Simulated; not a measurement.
# CH₅NS: one molecule under many settings

Aim: run CH₅NS under a spread of inputs, and see what each costs and gives.

The runs use an electronic-structure code, Gaussian basis; the settings change from run to run.

### Step 1. The relaxed structure

An earlier PBE0-D4 in a triple-zeta def2 set relaxation fixed the geometry.

SMILES `NCS`, 8 atoms, charge 0, spin multiplicity 1.

Atoms are counted from 1 here; the program's logs count them from 0.

Bond lengths: N1–C2 1.444 Å, N1–H4 1.014 Å, N1–H5 1.012 Å, C2–S3 1.811 Å, C2–H6 1.092 Å, C2–H7 1.097 Å, S3–H8 1.342 Å. Angles: C2–N1–H4 110.4°, C2–N1–H5 111.0°, H4–N1–H5 107.9°, N1–C2–S3 112.7°, N1–C2–H6 108.7°, N1–C2–H7 115.6°, S3–C2–H6 104.7°, S3–C2–H7 107.2°, H6–C2–H7 107.3°, C2–S3–H8 96.7°.

### Step 2. RPBE/aug-cc-pVTZ

Set apart from the defaults: atoms shaken by 0.03 Å, D3(BJ) dispersion, high accuracy.

Input file in.yaml:

```yaml
crystal:
  periodic: [false, false, false]
  atoms:
    - {symbol: N, position_ang: [-0.768497, 0.776772, -0.119002]}
    - {symbol: C, position_ang: [0.573462, 0.166923, -0.007487]}
    - {symbol: S, position_ang: [0.457865, -1.196163, 1.267547]}
    - {symbol: H, position_ang: [-0.687250, 1.614494, -0.752993]}
    - {symbol: H, position_ang: [-1.484463, 0.232713, -0.447957]}
    - {symbol: H, position_ang: [1.223654, 0.850958, 0.434558]}
    - {symbol: H, position_ang: [0.915105, -0.305213, -0.916645]}
    - {symbol: H, position_ang: [-0.035690, -2.145373, 0.406970]}
basis:
  gaussian: {orbitals: aug-cc-pVTZ}
hamiltonian: {xc: {name: RPBE}, dispersion: d3bj}
accuracy: high
```

Started as:

```sh
$ dft run in.yaml --threads 2 --pin off --events-out ev --progress --plain --max-ram 4352MiB
```

Log:

```text
Functional definition: RPBE
  name "RPBE"
  cite "Hammer, Hansen & Nørskov, Phys. Rev. B 59, 7413 (1999) doi:10.1103/PhysRevB.59.7413"
  cite "Perdew, Burke & Ernzerhof, Phys. Rev. Lett. 77, 3865 (1996) doi:10.1103/PhysRevLett.77.3865"
  parameter kappa = 0.804
  parameter beta = 0.06672455060314922
  exchange = rpbe_x(kappa = kappa, mu = beta*pi^2/3)
  correlation = pbe_c(beta = beta)
3923 factors; integrals over basis functions are off by at most 3.7e-9 eV
mean field evaluation 1: about -13432.6480 eV, gradient 7.3e1 eV
mean field evaluation 2: about -13351.7659 eV, gradient 1.5e2 eV
mean field evaluation 4: about -13443.7116 eV, gradient 1.2e1 eV
mean field evaluation 8: about -13444.1000 eV, gradient 4.2e-1 eV
mean field evaluation 16: about -13444.0976 eV, gradient 1.6e-4 eV
mean field -13444.09764606 eV, -494.0614757561 hartree, gradient 5.6e-8 eV, S^2 0.000000; 0 other end points of the search recorded, 0 dependent functions left out
reference -13444.09765184 eV, -494.0614759683 hartree; 17, 17 occupied and 240, 240 virtual orbitals, 3923 factors
Total energy: -13444.82859141 eV, -494.0883375020 hartree
```

It took 21 s on 2 threads of Arm Neoverse V2, shared host; peak memory 1.7 GiB.

### Step 3. wB97/cc-pVTZ-DK

Set apart from the defaults: atoms shaken by 0.15 Å.

Input file in.yaml:

```yaml
crystal:
  periodic: [false, false, false]
  atoms:
    - {symbol: N, position_ang: [-0.840946, 0.728025, -0.352919]}
    - {symbol: C, position_ang: [0.464775, 0.180541, -0.292324]}
    - {symbol: S, position_ang: [0.579658, -1.396153, 1.254580]}
    - {symbol: H, position_ang: [-0.660674, 1.461534, -0.693828]}
    - {symbol: H, position_ang: [-1.553668, 0.115725, -0.461019]}
    - {symbol: H, position_ang: [1.158206, 0.716752, 0.207196]}
    - {symbol: H, position_ang: [1.082016, -0.368290, -0.991044]}
    - {symbol: H, position_ang: [0.108299, -2.349600, 0.627209]}
basis:
  gaussian: {orbitals: cc-pVTZ-DK}
hamiltonian: {xc: {name: wB97}}
output: {forces: true}
```

Same command.

Log, shortened:

```text
Functional definition: wB97
  name "wB97"
  cite "Chai & Head-Gordon, J. Chem. Phys. 128, 084106 (2008) doi:10.1063/1.2834918"
  cite "Becke, J. Chem. Phys. 107, 8554 (1997) doi:10.1063/1.475007"
[...]
  # The coefficients of nought are those of the uniform gas.
[...]
      + integral(e_c_pw_opposite_spin*poly(b97_u_opposite, 1, cos1, cos2, cos3, cos4))
913 factors; their error is unknown
278 factors; integrals over basis functions are off by at most 2.5e-5 eV
[...]
mean field -13472.38175958 eV, -495.1008977561 hartree, gradient 4.9e-5 eV, S^2 0.000000; 0 other end points of the search recorded, 0 dependent functions left out
[...]
reference -13472.38175108 eV, -495.1008974440 hartree; 17, 17 occupied and 147, 147 virtual orbitals, 913 factors
Total energy: -13472.38175108 eV, -495.1008974440 hartree
Relativity: scalar
Atom 0 at    -0.840946     0.728025    -0.352919 Å, force     2.275499   -11.550551     6.517756 eV/Å
Atom 1 at     0.464775     0.180541    -0.292324 Å, force    -1.231814    -5.326199     2.479644 eV/Å
Atom 2 at     0.579658    -1.396153     1.254580 Å, force     1.219949     4.821392     0.308935 eV/Å
Atom 3 at    -0.660674     1.461534    -0.693828 Å, force     0.864086    13.763929    -6.432375 eV/Å
Atom 4 at    -1.553668     0.115725    -0.461019 Å, force    -2.573462    -1.440468    -1.114523 eV/Å
Atom 5 at     1.158206     0.716752     0.207196 Å, force     1.880893     2.801131     1.663613 eV/Å
Atom 6 at     1.082016    -0.368290    -0.991044 Å, force    -1.004413    -0.321764    -1.258767 eV/Å
Atom 7 at     0.108299    -2.349600     0.627209 Å, force    -1.430736    -2.747471    -2.164283 eV/Å
Dipole moment:    -0.149694     0.271782    -0.596057 e Å
```

Wall time 4.5 s (2 threads of Arm Neoverse V2, shared host).

Largest force 15.217 eV/Å, dipole 3.23 D.

### Step 4. LC-wPBE/def2-TZVPD

Set apart from the defaults: relativity set to scalar.

Input file in.yaml:

```yaml
crystal:
  periodic: [false, false, false]
  atoms:
    - {symbol: N, position_ang: [-0.780080, 0.804903, -0.107002]}
    - {symbol: C, position_ang: [0.493676, 0.138709, 0.034802]}
    - {symbol: S, position_ang: [0.452454, -1.195699, 1.257794]}
    - {symbol: H, position_ang: [-0.699463, 1.590112, -0.743037]}
    - {symbol: H, position_ang: [-1.478857, 0.174425, -0.479147]}
    - {symbol: H, position_ang: [1.219924, 0.853165, 0.428740]}
    - {symbol: H, position_ang: [0.915315, -0.278522, -0.887686]}
    - {symbol: H, position_ang: [-0.030669, -2.144095, 0.439736]}
basis:
  gaussian: {orbitals: def2-TZVPD}
hamiltonian: {xc: {name: LC-wPBE}, pseudopotentials: {relativity: scalar}}
```

Launched as before.

Log, shortened:

```text
Functional definition: LC-wPBE
  name "LC-wPBE"
  cite "Vydrov & Scuseria, J. Chem. Phys. 125, 234109 (2006) doi:10.1063/1.2409292"
  cite "Heyd & Scuseria, J. Chem. Phys. 120, 7274 (2004) doi:10.1063/1.1668634"
  cite "Ernzerhof & Perdew, J. Chem. Phys. 109, 3313 (1998) doi:10.1063/1.476928"
  cite "Perdew, Burke & Ernzerhof, Phys. Rev. Lett. 77, 3865 (1996) doi:10.1103/PhysRevLett.77.3865"
  parent pbe
[...]
901 factors; their error is unknown
442 factors; integrals over basis functions are off by at most 3.9e-5 eV
[...]
mean field -13467.95642225 eV, -494.9382696090 hartree, gradient 7.1e-5 eV, S^2 0.000000; 0 other end points of the search recorded, 0 dependent functions left out
reference -13467.95642226 eV, -494.9382696092 hartree; 17, 17 occupied and 148, 148 virtual orbitals, 901 factors
Total energy: -13467.95642226 eV, -494.9382696092 hartree
Relativity: scalar
```

Wall time 1.9 s (2 threads of Arm Neoverse V2, shared host).

### Step 5. B2GP-PLYP/def2-TZVPP

Options: charge -1, multiplicity 2, density fitting with cc-pVTZ-jkfit.

Edit in.yaml of step 4 so:

```diff
@@ -12,3 +12,6 @@
 basis:
-  gaussian: {orbitals: def2-TZVPD}
-hamiltonian: {xc: {name: LC-wPBE}, pseudopotentials: {relativity: scalar}}
+  gaussian: {orbitals: def2-TZVPP, fitting: {mean_field: cc-pVTZ-jkfit}}
+total_charge: -1
+magnetization: {spin_polarized: true, initial_magnetization: 1}
+hamiltonian: {xc: {name: B2GP-PLYP}}
+output: {forces: true}
```

The command is unchanged.

Log, shortened:

```text
Functional definition: B2GP-PLYP
  name "B2GP-PLYP"
  cite "Karton, Tarnopolsky, Lamère, Schatz & Martin, J. Phys. Chem. A 112, 12868 (2008) doi:10.1021/jp801805p"
  cite "Becke, Phys. Rev. A 38, 3098 (1988) doi:10.1103/PhysRevA.38.3098"
  cite "Lee, Yang & Parr, Phys. Rev. B 37, 785 (1988) doi:10.1103/PhysRevB.37.785"
[...]
429 factors; integrals over basis functions are off by at most 1.3e0 eV
[...]
mean field -13428.67781124 eV, -493.4948072784 hartree, gradient 6.0e-6 eV, S^2 0.752764; 4 other end points of the search recorded, 0 dependent functions left out
7 core orbitals not correlated: weight in the atoms' cores, before any rotation towards them, 1.000 or more for the frozen orbitals, at most 0.000 for the correlated occupied ones
reference -13428.67793104 eV, -493.4948116809 hartree; 11, 10 occupied and 156, 157 virtual orbitals, 429 factors
second order -18.89630800 eV of doubles, -0.00000000 eV of singles
[...]
Total energy: -13435.48060192 eV, -493.7448052248 hartree
Atom 0 at    -0.780080     0.804903    -0.107002 Å, force    -0.358495     0.482654     0.641929 eV/Å
Atom 1 at     0.493676     0.138709     0.034802 Å, force     0.215480     0.024011     0.077565 eV/Å
Atom 2 at     0.452454    -1.195699     1.257794 Å, force     0.626935     0.756535     1.744213 eV/Å
Atom 3 at    -0.699463     1.590112    -0.743037 Å, force     0.119092    -0.025116    -0.289154 eV/Å
Atom 4 at    -1.478857     0.174425    -0.479147 Å, force     0.048470    -0.347361    -0.336622 eV/Å
Atom 5 at     1.219924     0.853165     0.428740 Å, force    -0.053226    -0.148722    -0.002136 eV/Å
Atom 6 at     0.915315    -0.278522    -0.887686 Å, force    -0.143462    -0.201936    -0.479118 eV/Å
Atom 7 at    -0.030669    -2.144095     0.439736 Å, force    -0.454795    -0.540065    -1.356677 eV/Å
Dipole moment:     0.114937     0.117244     0.094639 e Å
```

Run time: 13 s. Hardware: 2 threads of Arm Neoverse V2, shared host; peak memory 0.46 GiB.

Largest force 2.002 eV/Å, ⟨S²⟩ 0.753.

### Step 6. BHLYP/def2-SVPD

Set apart from the defaults: D4 dispersion, high accuracy.

Edit in.yaml of step 5 so:

```diff
@@ -12,6 +12,4 @@
 basis:
-  gaussian: {orbitals: def2-TZVPP, fitting: {mean_field: cc-pVTZ-jkfit}}
-total_charge: -1
-magnetization: {spin_polarized: true, initial_magnetization: 1}
-hamiltonian: {xc: {name: B2GP-PLYP}}
-output: {forces: true}
+  gaussian: {orbitals: def2-SVPD}
+hamiltonian: {xc: {name: BHLYP}, dispersion: d4}
+accuracy: high
```

The command is unchanged.

Log:

```text
Functional definition: BHLYP
  name "BHLYP"
  cite "Becke, J. Chem. Phys. 98, 1372 (1993) doi:10.1063/1.464304"
  cite "Becke, Phys. Rev. A 38, 3098 (1988) doi:10.1103/PhysRevA.38.3098"
  cite "Lee, Yang & Parr, Phys. Rev. B 37, 785 (1988) doi:10.1103/PhysRevB.37.785"
  parameter a = 0.5
  exchange = (1 - a)*b88_x + a*exact_x
  correlation = lyp_c
2181 factors; integrals over basis functions are off by at most 3.4e-9 eV
mean field evaluation 1: about -13433.6442 eV, gradient 3.8e1 eV
mean field evaluation 2: about -13433.4693 eV, gradient 3.9e1 eV
mean field evaluation 4: about -13436.6911 eV, gradient 7.3e-1 eV
mean field evaluation 8: about -13436.9609 eV, gradient 1.9e-1 eV
mean field evaluation 16: about -13436.9610 eV, gradient 6.0e-5 eV
mean field -13436.96103696 eV, -493.7992102090 hartree, gradient 7.9e-8 eV, S^2 0.000000; 0 other end points of the search recorded, 0 dependent functions left out
reference -13436.96106358 eV, -493.7992111874 hartree; 17, 17 occupied and 90, 90 virtual orbitals, 2181 factors
Total energy: -13437.09802817 eV, -493.8042445430 hartree
```

Wall time 4 s (2 threads of Arm Neoverse V2, shared host); peak memory 0.38 GiB.

### Step 7. LC-wPBE/aug-cc-pVDZ

Set apart from the defaults: multiplicity 3, restricted open-shell orbitals, atoms shaken by 0.03 Å, density fitting with def2-universal-jkfit.

Input file in.yaml:

```yaml
crystal:
  periodic: [false, false, false]
  atoms:
    - {symbol: N, position_ang: [-0.773918, 0.811004, -0.095223]}
    - {symbol: C, position_ang: [0.542333, 0.136766, 0.059794]}
    - {symbol: S, position_ang: [0.451315, -1.230080, 1.243296]}
    - {symbol: H, position_ang: [-0.676990, 1.577925, -0.755761]}
    - {symbol: H, position_ang: [-1.515381, 0.172121, -0.516525]}
    - {symbol: H, position_ang: [1.249302, 0.912954, 0.478851]}
    - {symbol: H, position_ang: [0.873735, -0.249025, -0.912062]}
    - {symbol: H, position_ang: [0.027443, -2.160032, 0.465379]}
basis:
  gaussian: {orbitals: aug-cc-pVDZ, fitting: {mean_field: def2-universal-jkfit}}
magnetization: {spin_polarized: false, initial_magnetization: 2}
hamiltonian: {xc: {name: LC-wPBE}}
```

Launched as before.

Log, shortened:

```text
Functional definition: LC-wPBE
  name "LC-wPBE"
  cite "Vydrov & Scuseria, J. Chem. Phys. 125, 234109 (2006) doi:10.1063/1.2409292"
  cite "Heyd & Scuseria, J. Chem. Phys. 120, 7274 (2004) doi:10.1063/1.1668634"
  cite "Ernzerhof & Perdew, J. Chem. Phys. 109, 3313 (1998) doi:10.1063/1.476928"
  cite "Perdew, Burke & Ernzerhof, Phys. Rev. Lett. 77, 3865 (1996) doi:10.1103/PhysRevLett.77.3865"
  parent pbe
[...]
370 factors; integrals over basis functions are off by at most 2.8e-1 eV
370 factors; integrals over basis functions are off by at most 1.1e-3 eV
[...]
mean field -13433.61712617 eV, -493.6763237539 hartree, gradient 4.1e-6 eV, S^2 2.000000; 4 other end points of the search recorded, 0 dependent functions left out
reference -13433.61712618 eV, -493.6763237543 hartree; 18, 16 occupied and 100, 102 virtual orbitals, 370 factors
Total energy: -13433.61712618 eV, -493.6763237543 hartree
```

It took 4.4 s on 2 threads of Arm Neoverse V2, shared host.

### Step 8. B3LYP5/STO-3G

Set apart from the defaults: high accuracy.

Input file in.yaml:

```yaml
crystal:
  periodic: [false, false, false]
  atoms:
    - {symbol: N, position_ang: [-0.780080, 0.804903, -0.107002]}
    - {symbol: C, position_ang: [0.493676, 0.138709, 0.034802]}
    - {symbol: S, position_ang: [0.452454, -1.195699, 1.257794]}
    - {symbol: H, position_ang: [-0.699463, 1.590112, -0.743037]}
    - {symbol: H, position_ang: [-1.478857, 0.174425, -0.479147]}
    - {symbol: H, position_ang: [1.219924, 0.853165, 0.428740]}
    - {symbol: H, position_ang: [0.915315, -0.278522, -0.887686]}
    - {symbol: H, position_ang: [-0.030669, -2.144095, 0.439736]}
basis:
  gaussian: {orbitals: STO-3G}
hamiltonian: {xc: {name: B3LYP5}}
accuracy: high
output: {forces: true}
```

Launched as before.

Log, shortened:

```text
Functional definition: B3LYP5
  name "B3LYP5"
  cite "Stephens, Devlin, Chabalowski & Frisch, J. Phys. Chem. 98, 11623 (1994) doi:10.1021/j100096a001"
  cite "Becke, Phys. Rev. A 38, 3098 (1988) doi:10.1103/PhysRevA.38.3098"
  cite "Lee, Yang & Parr, Phys. Rev. B 37, 785 (1988) doi:10.1103/PhysRevB.37.785"
  cite "Vosko, Wilk & Nusair, Can. J. Phys. 58, 1200 (1980) doi:10.1139/p80-159"
[...]
457 factors; integrals over basis functions are off by at most 1.1e-8 eV
[...]
mean field -13286.62573034 eV, -488.2744895915 hartree, gradient 1.8e-8 eV, S^2 0.000000; 0 other end points of the search recorded, 0 dependent functions left out
[...]
reference -13286.62576009 eV, -488.2744906851 hartree; 17, 17 occupied and 7, 7 virtual orbitals, 457 factors
Total energy: -13286.62576009 eV, -488.2744906851 hartree
Atom 0 at    -0.780080     0.804903    -0.107002 Å, force    -0.649837     0.879060     1.893954 eV/Å
Atom 1 at     0.493676     0.138709     0.034802 Å, force     1.186134    -0.985367     0.243027 eV/Å
Atom 2 at     0.452454    -1.195699     1.257794 Å, force     0.272353    -0.224789     1.301952 eV/Å
Atom 3 at    -0.699463     1.590112    -0.743037 Å, force     0.124367     1.390911    -1.262697 eV/Å
Atom 4 at    -1.478857     0.174425    -0.479147 Å, force    -1.260408    -1.199211    -0.870363 eV/Å
Atom 5 at     1.219924     0.853165     0.428740 Å, force     0.340981     0.532539     0.027279 eV/Å
Atom 6 at     0.915315    -0.278522    -0.887686 Å, force     0.265766    -0.083302    -0.765141 eV/Å
Atom 7 at    -0.030669    -2.144095     0.439736 Å, force    -0.279356    -0.309841    -0.568012 eV/Å
Dipole moment:     0.014200    -0.062129    -0.463576 e Å
```

It took 1.1 s on 2 threads of Arm Neoverse V2, shared host.

Largest force 2.187 eV/Å, dipole 2.25 D.

### Step 9. B97M-V/cc-pVTZ

Edit in.yaml of step 8 so:

```diff
@@ -12,5 +12,4 @@
 basis:
-  gaussian: {orbitals: STO-3G}
-hamiltonian: {xc: {name: B3LYP5}}
-accuracy: high
+  gaussian: {orbitals: cc-pVTZ}
+hamiltonian: {xc: {name: B97M-V}}
 output: {forces: true}
```

The command is unchanged.

Log, shortened:

```text
Functional definition: B97M-V
  name "B97M-V"
  cite "Mardirossian & Head-Gordon, J. Chem. Phys. 142, 074111 (2015) doi:10.1063/1.4907719"
  cite "Becke, J. Chem. Phys. 107, 8554 (1997) doi:10.1063/1.475007"
  cite "Vydrov & Van Voorhis, J. Chem. Phys. 133, 244103 (2010) doi:10.1063/1.3521275"
  # Of w^i u^j: cxij and so on, Table III.
[...]
  gx(w, u) = cx00 + cx01*u + cx02*u^2 + (cx10 + cx11*u)*w
  gss(w, u) = css00 + css02*u^2 + css10*w + (css32*w^3 + css42*w^4)*u^2
  gos(w, u) = cos00 + cos01*u + cos03*u^3 + cos10*w + cos32*w^3*u^2
[...]
      + integral(e_c_pw_mod_opposite_spin*gos(b97_w_opposite, b97_u_opposite)) + vv10(b, c)
907 factors; their error is unknown
[...]
mean field -13442.04802696 eV, -493.9861536433 hartree, gradient 5.8e-5 eV, S^2 0.000000; 0 other end points of the search recorded, 0 dependent functions left out
[...]
reference -13442.04807547 eV, -493.9861554261 hartree; 17, 17 occupied and 147, 147 virtual orbitals, 907 factors
Total energy: -13442.04807547 eV, -493.9861554261 hartree
Atom 0 at    -0.780080     0.804903    -0.107002 Å, force    -0.185547     0.101857     0.071989 eV/Å
Atom 1 at     0.493676     0.138709     0.034802 Å, force     0.226473     0.149524    -0.262757 eV/Å
Atom 2 at     0.452454    -1.195699     1.257794 Å, force    -0.038703    -0.096568     0.056105 eV/Å
Atom 3 at    -0.699463     1.590112    -0.743037 Å, force     0.006093    -0.215547     0.050664 eV/Å
Atom 4 at    -1.478857     0.174425    -0.479147 Å, force     0.185044     0.110950    -0.008575 eV/Å
Atom 5 at     1.219924     0.853165     0.428740 Å, force    -0.160246    -0.140838    -0.098651 eV/Å
Atom 6 at     0.915315    -0.278522    -0.887686 Å, force    -0.040380     0.070293     0.175114 eV/Å
Atom 7 at    -0.030669    -2.144095     0.439736 Å, force     0.007266     0.020327     0.016111 eV/Å
Dipole moment:    -0.020989     0.063243    -0.514450 e Å
```

Run time: 6 s. Hardware: 2 threads of Arm Neoverse V2, shared host.

Largest force 0.378 eV/Å, dipole 2.49 D.

### Step 10. wPBEh/pcseg-2

Set apart from the defaults: atoms shaken by 0.15 Å, relativity set to scalar.

Input file in.yaml:

```yaml
crystal:
  periodic: [false, false, false]
  atoms:
    - {symbol: N, position_ang: [-0.666034, 0.488618, 0.076008]}
    - {symbol: C, position_ang: [0.469717, -0.162720, 0.194802]}
    - {symbol: S, position_ang: [0.674571, -1.221119, 1.275702]}
    - {symbol: H, position_ang: [-0.299864, 1.616640, -0.717013]}
    - {symbol: H, position_ang: [-1.465416, 0.097137, -0.520999]}
    - {symbol: H, position_ang: [1.002481, 0.816862, 0.519806]}
    - {symbol: H, position_ang: [1.141887, -0.162188, -0.769282]}
    - {symbol: H, position_ang: [0.078517, -2.218358, 0.791716]}
basis:
  gaussian: {orbitals: pcseg-2}
hamiltonian: {xc: {name: wPBEh}, pseudopotentials: {relativity: scalar}}
output: {forces: true}
```

Launched as before.

Log, shortened:

```text
Functional definition: wPBEh
  name "wPBEh"
  cite "Heyd, Scuseria & Ernzerhof, J. Chem. Phys. 118, 8207 (2003) doi:10.1063/1.1564060"
  cite "Krukau, Vydrov, Izmaylov & Scuseria, J. Chem. Phys. 125, 224106 (2006) doi:10.1063/1.2404663"
  cite "Heyd & Scuseria, J. Chem. Phys. 120, 7274 (2004) doi:10.1063/1.1668634"
  cite "Ernzerhof & Perdew, J. Chem. Phys. 109, 3313 (1998) doi:10.1063/1.476928"
  cite "Perdew, Burke & Ernzerhof, Phys. Rev. Lett. 77, 3865 (1996) doi:10.1103/PhysRevLett.77.3865"
  parent pbe
[...]
851 factors; their error is unknown
65 factors; integrals over basis functions are off by at most 6.3e-7 eV
[...]
mean field -13462.48931798 eV, -494.7373572329 hartree, gradient 4.0e-5 eV, S^2 0.000000; 0 other end points of the search recorded, 0 dependent functions left out
[...]
reference -13462.48936271 eV, -494.7373588765 hartree; 17, 17 occupied and 147, 147 virtual orbitals, 851 factors
Total energy: -13462.48936271 eV, -494.7373588765 hartree
Relativity: scalar
Atom 0 at    -0.666034     0.488618     0.076008 Å, force    -7.023581     6.505171    -4.904096 eV/Å
Atom 1 at     0.469717    -0.162720     0.194802 Å, force     6.402839     7.838653    -7.374017 eV/Å
Atom 2 at     0.674571    -1.221119     1.275702 Å, force     2.577480    -4.935802     8.253612 eV/Å
Atom 3 at    -0.299864     1.616640    -0.717013 Å, force    -1.912130    -4.030796     2.785668 eV/Å
Atom 4 at    -1.465416     0.097137    -0.520999 Å, force     1.684281     0.246947     0.943282 eV/Å
Atom 5 at     1.002481     0.816862     0.519806 Å, force     0.735021    -2.078635     0.744311 eV/Å
Atom 6 at     1.141887    -0.162188    -0.769282 Å, force    -1.140769    -1.253079     0.793324 eV/Å
Atom 7 at     0.078517    -2.218358     0.791716 Å, force    -1.323141    -2.292460    -1.242084 eV/Å
Dipole moment:    -0.029193     0.021745    -0.433749 e Å
```

It took 2.5 s on 2 threads of Arm Neoverse V2, shared host.

Largest force 12.523 eV/Å, dipole 2.09 D.

### Step 11. All runs side by side

| level | charge | multiplicity | geometry | functions | energy (eV) | time |
| --- | --- | --- | --- | --- | --- | --- |
| RPBE/aug-cc-pVTZ | 0 | 1 | shaken | 257 | -13444.829 | 21 s |
| wB97/cc-pVTZ-DK | 0 | 1 | shaken | 164 | -13472.382 | 4.5 s |
| LC-wPBE/def2-TZVPD | 0 | 1 | relaxed | 165 | -13467.956 | 1.9 s |
| B2GP-PLYP/def2-TZVPP | -1 | 2 | relaxed | 174 | -13435.481 | 13 s |
| BHLYP/def2-SVPD | 0 | 1 | relaxed | 107 | -13437.098 | 4 s |
| LC-wPBE/aug-cc-pVDZ | 0 | 3 | shaken | 118 | -13433.617 | 4.4 s |
| B3LYP5/STO-3G | 0 | 1 | relaxed | 24 | -13286.626 | 1.1 s |
| B97M-V/cc-pVTZ | 0 | 1 | relaxed | 164 | -13442.048 | 6 s |
| wPBEh/pcseg-2 | 0 | 1 | shaken | 164 | -13462.489 | 2.5 s |

### Step 12. What came out

| quantity | value |
| --- | --- |
| runs | 9 |
| quickest | B3LYP5/STO-3G, 1.1 s |
| slowest | RPBE/aug-cc-pVTZ, 21 s |
| spread of total energies, same state and geometry | 181.3 eV |
| dipole, same state and geometry | 2.25 to 2.49 D |

In words: Run time spans a factor of 20, from B3LYP5/STO-3G to RPBE/aug-cc-pVTZ. The jobs differ in tasks and options as well as level. Total energies at one charge and spin differ by 181 eV between levels, so only differences within one level mean anything. Some of these runs are scalar-relativistic and others not, which shifts the totals of all-electron atoms past neon by eV; core potentials, where a basis has them, take the core out of the total altogether. At the PBE0-D4/def2-TZVP geometry and in the same state, runs without warnings or point charges leave forces up to 2.19 eV/Å (B3LYP5/STO-3G), against 15.2 eV/Å where the atoms were moved.
